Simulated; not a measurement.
Rock-salt YN was calculated with PBEsol (plane waves, PAW).

Run with plane-wave cutoff 500 eV, 14×14×14 k mesh, Fermi–Dirac smearing 0.05 eV, scalar-relativistic PAW data made under PBE.

Computed at the level's own relaxed cell.

Problem. Estimate the volume per atom, lattice constant a and band gap that the calculation returns.

Solution. 
- volume per atom: 14.31 Å³/atom
- lattice constant a: 4.856 Å
- band gap: 0.08 eV (under three smearing widths, so not firm)

Measured, for comparison: equilibrium volume per atom 14.5 Å³/atom, lattice constant a 4.877 Å (temperature not stated, no zero-point or thermal correction; as tabulated in Soto et al. (2007), arXiv:cond-mat/0703568). Computed (rounded) less measured: equilibrium volume per atom -1.3 %, lattice constant a -0.4 %. A static lattice is as a rule a little smaller and stiffer than an uncorrected measurement, which narrows the difference in the equilibrium volume per atom, lattice constant a and would widen misses of the other sign.

Spin–orbit coupling is not included.

The computed numbers hold no vibrational or temperature effects.

It cost about 19 core-seconds (a rough figure) of CPU time.

The program is a first-principles code.
